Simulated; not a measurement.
# CHSi (doublet): one geometry, many settings at scale of all distances = 1.751

What do other methods and options give for CHSi (doublet) at this geometry, and how long do they take?

Program: an electronic-structure code, Gaussian basis. Level of theory: the settings change from run to run. These are calculated values, not measurements.

12 further runs of the same task are left out: 2 for a known fault of the program, 9 that didn't finish, 1 set aside as unsound or not needed.

## 1. What is computed

The geometry derives from a PBE0/def2-TZVP stationary point (not a proven minimum). All distances are scaled together.

3 atoms, charge 0, spin multiplicity 2.

Atoms are counted from 1 here; the program's logs count them from 0.

No contacts short enough for the rule that draws bonds.

## 2. MRCISD+Q(1,2)/6-31G

Input file in.yaml:

```yaml
crystal:
  periodic: [false, false, false]
  atoms:
    - {symbol: Si, position_ang: [0.000000, 0.000000, 2.594004]}
    - {symbol: C, position_ang: [0.000000, 0.000000, -0.351967]}
    - {symbol: H, position_ang: [0.000000, 0.000000, -2.242037]}
basis:
  gaussian: {orbitals: 6-31G}
magnetization: {spin_polarized: false, initial_magnetization: 1}
correlation: {method: fic_mrcisd_q, electrons: outside_noble_gas, active_space: {window: {electrons: 1, orbitals: 2}}}
```

Command:

```sh
dft run in.yaml --threads 1 --pin off --events-out ev --progress --plain --max-ram 2393MiB
```

What it wrote, cut to the lines that bear on the results:

```text
Functional definition: HF
  name "HF"
  cite "Fock, Z. Phys. 61, 126 (1930) doi:10.1007/BF01340294"
  parent pbe
[...]
299 factors; integrals over basis functions are off by at most 2.0e-4 eV
[...]
mean field -8896.20902846 eV, -326.9296517290 hartree, gradient 1.1e-6 eV, S^2 0.750000; 21 other end points of the search recorded, 0 dependent functions left out
reference -8896.20902846 eV, -326.9296517290 hartree; 11, 10 occupied and 13, 14 virtual orbitals, 299 factors
state -8896.20902846 eV, -326.9296517290 hartree
contracted CI cycle   1: correlation 0.00000000 eV, 0.0000000000 hartree, residual 1.04e1 eV
contracted CI cycle   2: correlation -3.20656606 eV, -0.1178391294 hartree, residual 2.92e0 eV
contracted CI cycle   3: correlation -3.48482412 eV, -0.1280649244 hartree, residual 1.36e0 eV
contracted CI cycle   4: correlation -3.54918140 eV, -0.1304300105 hartree, residual 6.81e-1 eV
contracted CI cycle   5: correlation -3.57286527 eV, -0.1313003769 hartree, residual 4.55e-1 eV
contracted CI cycle   6: correlation -3.58498760 eV, -0.1317458645 hartree, residual 3.48e-1 eV
contracted CI cycle   7: correlation -3.59061805 eV, -0.1319527796 hartree, residual 1.88e-1 eV
contracted CI cycle   8: correlation -3.59216958 eV, -0.1320097971 hartree, residual 1.07e-1 eV
contracted CI cycle   9: correlation -3.59264547 eV, -0.1320272859 hartree, residual 6.69e-2 eV
contracted CI cycle  10: correlation -3.59290838 eV, -0.1320369478 hartree, residual 5.14e-2 eV
[...]
contracted CI cycle   6: correlation -4.58027965 eV, -0.1683221727 hartree, residual 2.51e-1 eV
contracted CI cycle   7: correlation -4.58303509 eV, -0.1684234329 hartree, residual 1.41e-1 eV
contracted CI cycle   8: correlation -4.58395457 eV, -0.1684572235 hartree, residual 7.71e-2 eV
contracted CI cycle   9: correlation -4.58426482 eV, -0.1684686248 hartree, residual 4.46e-2 eV
contracted CI cycle  10: correlation -4.58435605 eV, -0.1684719775 hartree, residual 2.71e-2 eV
contracted CI cycle  11: correlation -4.58438846 eV, -0.1684731686 hartree, residual 1.63e-2 eV
contracted CI cycle  12: correlation -4.58440089 eV, -0.1684736252 hartree, residual 7.95e-3 eV
contracted CI cycle  13: correlation -4.58440358 eV, -0.1684737243 hartree, residual 3.97e-3 eV
contracted CI cycle  14: correlation -4.58440411 eV, -0.1684737438 hartree, residual 1.60e-3 eV
contracted CI cycle  15: correlation -4.58440421 eV, -0.1684737474 hartree, residual 7.26e-4 eV
contracted CI cycle  16: correlation -4.58440423 eV, -0.1684737482 hartree, residual 3.69e-4 eV
contracted CI cycle  17: correlation -4.58440424 eV, -0.1684737484 hartree, residual 1.65e-4 eV
contracted CI cycle  18: correlation -4.58440424 eV, -0.1684737484 hartree, residual 6.90e-5 eV
state -8894.96299867 eV, -326.8838609785 hartree; corrected -8901.18160336 eV, -327.1123904860 hartree
state -8894.96299867 eV, -326.8838609785 hartree; corrected -8901.18160336 eV, -327.1123904860 hartree
WARN: 1 active orbitals are nearly empty or full. The corrections depend on them more than the energy does, and are more stable in an active space without them
WARN: the results are in doubt because another end's mean lies 1.246 eV lower, and its corrected mean 0.572 eV higher
Total energy: -8901.18160336 eV, -327.1123904860 hartree
In doubt: another end's mean lies 1.246 eV lower, and its corrected mean 0.572 eV higher
```

Wall time 2.3 s (1 thread of Arm Neoverse V1, shared host).

From the report: 1 determinant; active occupations 1.00, 0.00. The program marks this result as in doubt; its last lines say why.

## 3. MP2 on ROHF/def2-mTZVP

Input file in.yaml:

```yaml
crystal:
  periodic: [false, false, false]
  atoms:
    - {symbol: Si, position_ang: [0.000000, 0.000000, 2.594004]}
    - {symbol: C, position_ang: [0.000000, 0.000000, -0.351967]}
    - {symbol: H, position_ang: [0.000000, 0.000000, -2.242037]}
basis:
  gaussian: {orbitals: def2-mTZVP}
magnetization: {spin_polarized: false, initial_magnetization: 1}
hamiltonian: {pseudopotentials: {relativity: none}}
correlation: {method: mp2, electrons: outside_noble_gas}
```

The command is unchanged.

What it wrote, cut to the lines that bear on the results:

```text
Functional definition: HF
  name "HF"
  cite "Fock, Z. Phys. 61, 126 (1930) doi:10.1007/BF01340294"
  parent pbe
[...]
391 factors; integrals over basis functions are off by at most 3.4e-4 eV
[...]
mean field -8897.07710308 eV, -326.9615528829 hartree, gradient 2.6e-6 eV, S^2 0.750000; 20 other end points of the search recorded, 0 dependent functions left out
[...]
unrestricted determinant -8899.14423037 eV, -327.0375184095 hartree, S^2 2.6682
6 core orbitals not correlated: weight in the atoms' cores, before any rotation towards them, 1.000 or more for the frozen orbitals, at most 0.000 for the correlated occupied ones
reference -8897.07710308 eV, -326.9615528829 hartree; 5, 4 occupied and 33, 34 virtual orbitals, 391 factors
second order -4.05888275 eV of doubles, -0.07146877 eV of singles
Total energy: -8901.20745461 eV, -327.1133405018 hartree
```

Run time: 2 s. Hardware: 1 thread of Arm Neoverse V1, shared host.

## 4. NEVPT4(SD)(5,7)/STO-3G

Input file in.yaml:

```yaml
crystal:
  periodic: [false, false, false]
  atoms:
    - {symbol: Si, position_ang: [0.000000, 0.000000, 2.594004]}
    - {symbol: C, position_ang: [0.000000, 0.000000, -0.351967]}
    - {symbol: H, position_ang: [0.000000, 0.000000, -2.242037]}
basis:
  gaussian: {orbitals: STO-3G, point_charges: [{charge: -1.00, position_ang: [3.748, -0.321, -0.479]}]}
magnetization: {spin_polarized: false, initial_magnetization: 1}
correlation: {method: fic_nevpt4_sd, electrons: all, active_space: {window: {electrons: 5, orbitals: 7}, states: [{multiplicity: 2, weights: [1, 1, 1]}, {multiplicity: 4, weights: [1]}]}}
```

Same command.

What it wrote, cut to the lines that bear on the results:

```text
Functional definition: HF
  name "HF"
  cite "Fock, Z. Phys. 61, 126 (1930) doi:10.1007/BF01340294"
  parent pbe
[...]
222 factors; integrals over basis functions are off by at most 3.5e-8 eV
[...]
mean field -8789.57475537 eV, -323.0109144722 hartree, gradient 7.5e-6 eV, S^2 0.750000; 24 other end points of the search recorded, 0 dependent functions left out
reference -8789.57475537 eV, -323.0109144722 hartree; 11, 10 occupied and 4, 5 virtual orbitals, 222 factors
state -8794.16862727 eV, -323.1797361507 hartree
state -8794.04907978 eV, -323.1753428613 hartree
state -8793.96307333 eV, -323.1721821827 hartree
state -8794.16862727 eV, -323.1797361507 hartree; corrected -8794.96420724 eV, -323.2089731754 hartree
state -8794.04907978 eV, -323.1753428613 hartree; corrected -8794.84854298 eV, -323.2047225921 hartree
state -8793.96307333 eV, -323.1721821827 hartree; corrected -8794.77444920 eV, -323.2019996959 hartree
state -8794.16024566 eV, -323.1794281320 hartree
state -8794.16024566 eV, -323.1794281320 hartree; corrected -8794.95217831 eV, -323.2085311200 hartree
Total energy: -8794.88484443 eV, -323.2060566459 hartree
```

It took 4.2 s on 1 thread of Arm Neoverse V1, shared host.

From the report: 735 determinants; active occupations (of the averaged states) 1.70, 1.01, 0.75, 0.74, 0.34, 0.25, 0.21.

## 5. CASCI(3,2)/6-31G

Input file in.yaml:

```yaml
crystal:
  periodic: [false, false, false]
  atoms:
    - {symbol: Si, position_ang: [0.000000, 0.000000, 2.594004]}
    - {symbol: C, position_ang: [0.000000, 0.000000, -0.351967]}
    - {symbol: H, position_ang: [0.000000, 0.000000, -2.242037]}
basis:
  gaussian: {orbitals: 6-31G}
magnetization: {spin_polarized: false, initial_magnetization: 1}
correlation: {active_space: {window: {electrons: 3, orbitals: 2}, fixed_orbitals: true}}
output: {forces: true}
```

The command is unchanged.

What it wrote, cut to the lines that bear on the results:

```text
Functional definition: HF
  name "HF"
  cite "Fock, Z. Phys. 61, 126 (1930) doi:10.1007/BF01340294"
  parent pbe
[...]
299 factors; integrals over basis functions are off by at most 2.0e-4 eV
[...]
mean field -8896.20902846 eV, -326.9296517290 hartree, gradient 1.1e-6 eV, S^2 0.750000; 21 other end points of the search recorded, 0 dependent functions left out
reference -8896.20902846 eV, -326.9296517290 hartree; 11, 10 occupied and 13, 14 virtual orbitals, 299 factors
state -8896.20902846 eV, -326.9296517290 hartree
[...]
Total energy: -8896.20902846 eV, -326.9296517290 hartree
Atom 0 at     0.000000     0.000000     2.594004 Å, force    -0.000000    -0.000000    -0.620637 eV/Å
Atom 1 at     0.000000     0.000000    -0.351967 Å, force     0.000000     0.000000    -3.558694 eV/Å
Atom 2 at     0.000000     0.000000    -2.242037 Å, force    -0.000000     0.000000     4.179331 eV/Å
Dipole moment:    -0.000000    -0.000000    -0.063254 e Å
```

Wall time 0.81 s (1 thread of Arm Neoverse V1, shared host).

From the report: 1 determinant; active occupations 2.00, 1.00. With so small a space the active step adds no correlation: the energy is the mean field's.

## 6. MRCISD+Q(relaxed)(3,2)/6-31G

Changes to in.yaml since step 5:

```diff
@@ -9,3 +9,3 @@
 magnetization: {spin_polarized: false, initial_magnetization: 1}
-correlation: {active_space: {window: {electrons: 3, orbitals: 2}, fixed_orbitals: true}}
-output: {forces: true}
+hamiltonian: {pseudopotentials: {relativity: scalar}}
+correlation: {method: fic_mrcisd_q_relaxed, electrons: all, active_space: {window: {electrons: 3, orbitals: 2}}}
```

Launched as before.

What it wrote, cut to the lines that bear on the results:

```text
Functional definition: HF
  name "HF"
  cite "Fock, Z. Phys. 61, 126 (1930) doi:10.1007/BF01340294"
  parent pbe
[...]
302 factors; integrals over basis functions are off by at most 2.0e-4 eV
[...]
mean field -8911.43795600 eV, -327.4893044932 hartree, gradient 1.1e-6 eV, S^2 0.750000; 21 other end points of the search recorded, 0 dependent functions left out
reference -8911.43795600 eV, -327.4893044932 hartree; 11, 10 occupied and 13, 14 virtual orbitals, 302 factors
state -8911.43795600 eV, -327.4893044932 hartree
contracted CI cycle   1: correlation 0.00000000 eV, 0.0000000000 hartree, residual 1.21e1 eV
contracted CI cycle   2: correlation -3.32303887 eV, -0.1221194259 hartree, residual 3.41e0 eV
contracted CI cycle   3: correlation -3.60111479 eV, -0.1323385277 hartree, residual 1.26e0 eV
contracted CI cycle   4: correlation -3.65342042 eV, -0.1342607240 hartree, residual 6.64e-1 eV
contracted CI cycle   5: correlation -3.67467585 eV, -0.1350418466 hartree, residual 5.18e-1 eV
[...]
contracted CI cycle  14: correlation -4.67300065 eV, -0.1717296065 hartree, residual 2.99e-3 eV
contracted CI cycle  15: correlation -4.67300100 eV, -0.1717296191 hartree, residual 1.87e-3 eV
contracted CI cycle  16: correlation -4.67300111 eV, -0.1717296233 hartree, residual 9.22e-4 eV
contracted CI cycle  17: correlation -4.67300114 eV, -0.1717296243 hartree, residual 4.40e-4 eV
state -8910.19187559 eV, -327.4435118828 hartree; corrected -8916.47484283 eV, -327.6744066705 hartree
state -8910.19187559 eV, -327.4435118828 hartree; corrected -8916.47484283 eV, -327.6744066705 hartree
the orbitals are reached from a further start. From the first start the search ends at -8911.43795600 eV, -327.4893044932 hartree
WARN: 1 active orbitals are nearly empty or full. The corrections depend on them more than the energy does, and are more stable in an active space without them
WARN: the results are in doubt because another end's mean lies 1.246 eV lower, and its corrected mean 0.542 eV higher
Total energy: -8916.47484283 eV, -327.6744066705 hartree
Relativity: scalar
In doubt: another end's mean lies 1.246 eV lower, and its corrected mean 0.542 eV higher
```

Wall time 1.9 s (1 thread of Arm Neoverse V1, shared host).

From the report: 1 determinant; active occupations 2.00, 1.00. The program marks this result as in doubt; its last lines say why.

[end of part 1 of 2]
